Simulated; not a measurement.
# SiCF (doublet): trial inputs and their diagnosis

3 inputs are run for SiCF (doublet) as typed; the log has to tell whether the result can be used and what must change.

Program: an electronic-structure code, Gaussian basis. Level of theory: the settings change from run to run. These are calculated values, not measurements.

28 further runs of the same task are left out: 8 for a known fault of the program, 11 that didn't finish, 9 set aside as unsound or not needed.

## (1) The system

The geometry is a PBE0/def2-TZVP stationary point (not a proven minimum).

3 atoms, charge 0, spin multiplicity 2.

Atoms are counted from 1 here; the program's logs count them from 0.

Bond lengths: C1–Si2 1.730 Å, Si2–F3 1.588 Å. Angles: C1–Si2–F3 180.0°.

## (2) Input 1

File in.yaml:

```yaml
crystal:
  periodic: [false, false, false]
  atoms:
    - {symbol: C, position_ang: [0.000000, 0.000000, 1.682800]}
    - {symbol: Si, position_ang: [0.000000, 0.000000, -0.047400]}
    - {symbol: F, position_ang: [0.000000, 0.000000, -1.635400]}
basis:
  gaussian: {orbitals: cc-pVDZ}
magnetization: {spin_polarized: false, initial_magnetization: 1}
correlation: {active_space: {ras: {orbitals: [7, 1, 31], electrons: 16, max_holes: 2, max_particles: 2}, fixed_orbitals: true}}
output: {forces: true}
```

Command:

```bash
$ dft run in.yaml --threads 1 --pin off --events-out ev --progress --plain --max-ram 2393MiB
```

Standard output:

```text
Functional definition: HF
  name "HF"
  cite "Fock, Z. Phys. 61, 126 (1930) doi:10.1007/BF01340294"
  parent pbe
  exchange = exact_x
  correlation = 0
447 factors; integrals over basis functions are off by at most 8.7e-4 eV
mean field evaluation 1: about -11591.6349 eV, gradient 2.4e1 eV
mean field evaluation 2: about -11591.6391 eV, gradient 2.4e1 eV
mean field evaluation 4: about -11592.9032 eV, gradient 2.9e0 eV
mean field evaluation 8: about -11592.9544 eV, gradient 3.5e-1 eV
mean field evaluation 16: about -11592.7925 eV, gradient 4.6e0 eV
mean field -11592.95927835 eV, -426.0333954894 hartree, gradient 1.5e-6 eV, S^2 0.750000; 2 other end points of the search recorded, 0 dependent functions left out
reference -11592.95927835 eV, -426.0333954894 hartree; 15, 14 occupied and 31, 32 virtual orbitals, 447 factors
Error: 16 electrons in 39 orbitals form no window around the highest filled level of the reference
```

It took 0.33 s on 1 thread of Arm Neoverse V2, shared host.

**Diagnosis.** The run stopped with an error. The electron count of the restricted space is wrong. Fix: count the correlated electrons again.

## (3) Input 2

File in.yaml:

```yaml
crystal:
  periodic: [false, false, false]
  atoms:
    - {symbol: C, position_ang: [0.000000, 0.000000, 0.890538]}
    - {symbol: Si, position_ang: [0.000000, 0.000000, -0.025084]}
    - {symbol: F, position_ang: [0.000000, 0.000000, -0.865454]}
basis:
  gaussian: {orbitals: def2-SVP}
magnetization: {spin_polarized: false, initial_magnetization: 1}
correlation: {active_space: {window: {electrons: 7, orbitals: 5}}}
```

The command is unchanged.

Standard output:

```text
Functional definition: HF
  name "HF"
  cite "Fock, Z. Phys. 61, 126 (1930) doi:10.1007/BF01340294"
  parent pbe
  exchange = exact_x
  correlation = 0
441 factors; integrals over basis functions are off by at most 1.1e-3 eV
mean field evaluation 1: about -11477.2200 eV, gradient 4.9e1 eV
mean field evaluation 2: about -11477.2395 eV, gradient 4.9e1 eV
mean field evaluation 4: about -11481.9994 eV, gradient 5.2e0 eV
mean field evaluation 8: about -11482.1878 eV, gradient 4.9e-1 eV
mean field -11482.19201789 eV, -421.9627737483 hartree, gradient 1.1e-6 eV, S^2 0.750000; 0 other end points of the search recorded, 0 dependent functions left out
reference -11482.19201789 eV, -421.9627737483 hartree; 15, 14 occupied and 31, 32 virtual orbitals, 441 factors
state -11482.56088241 eV, -421.9763292692 hartree
Total energy: -11482.56088241 eV, -421.9763292692 hartree
```

It took 1.8 s on 1 thread of Arm Neoverse V2, shared host.

**Diagnosis.** The run converged, which proves nothing about the input. The coordinates are scaled by the bohr-ångström factor. The shortest distance is 0.84 Å, against 1.59 Å in the geometry of step 1. Its energy belongs to another geometry. Fix: restore the coordinates in ångström.

## (4) Input 3

File in.yaml:

```yaml
crystal:
  periodic: [false, false, false]
  atoms:
    - {symbol: C, position_ang: [0.000000, 0.000000, 1.682800]}
    - {symbol: Si, position_ang: [0.000000, 0.000000, -0.047400]}
    - {symbol: F, position_ang: [0.000000, 0.000000, -1.635400]}
basis:
  gaussian: {orbitals: cc-pVDZ}
magnetization: {spin_polarized: false, initial_magnetization: 1}
hamiltonian: {pseudopotentials: {relativity: none}}
correlation: {method: ccsdtqp, electrons: valence}
scf: {lower_state_search: off}
output: {forces: true}
```

The command is unchanged.

Standard output:

```text
Error: YAML parse error: error: line 11 column 23: unknown variant `ccsdtqp`, expected one of mp2, rpa, ccsd, ccsd_t, bccd, bccd_t, ccsdt, ccsdt_q, ccsdt_q_b, ccsdtq, fci, sc_nevpt2, fic_nevpt4_sd, fic_mrcisd_q, fic_mrcisd_q_relaxed
  --> <input>:11:23
   |
 9 | magnetization: {spin_polarized: false, initial_magnetization: 1}
10 | hamiltonian: {pseudopotentials: {relativity: none}}
11 | correlation: {method: ccsdtqp, electrons: valence}
   |                       ^ unknown variant `ccsdtqp`, expected one of mp2, rpa, ccsd, ccsd_t, bccd, bccd_t, ccsdt, ccsdt_q, ccsdt_q_b, ccsdtq, fci, sc_nevpt2, fic_nevpt4_sd, fic_mrcisd_q, fic_mrcisd_q_relaxed
12 | scf: {lower_state_search: off}
13 | output: {forces: true}
   |
```

Wall time 0.03 s (1 thread of Arm Neoverse V2, shared host).

**Diagnosis.** The run was refused. The method's name isn't one that the program knows. Cure: name one from the list in the message.

## (5) Summary

```tsv
input	level	ended	cause	time
1	CISD/cc-pVDZ	stopped by an error	the electron count of the restricted space is wrong	0.33 s
2	CASSCF(7,5)/def2-SVP	converged	the coordinates are scaled by the bohr-ångström factor	1.8 s
3	'ccsdtqp'/cc-pVDZ	refused	the method's name isn't one that the program knows	0.03 s
```

1 stopped by an error, 1 converged, 1 refused. The input that converges on a wrong geometry or spin is the dangerous one: no error points at it, so geometry and ⟨S²⟩ have to be checked.
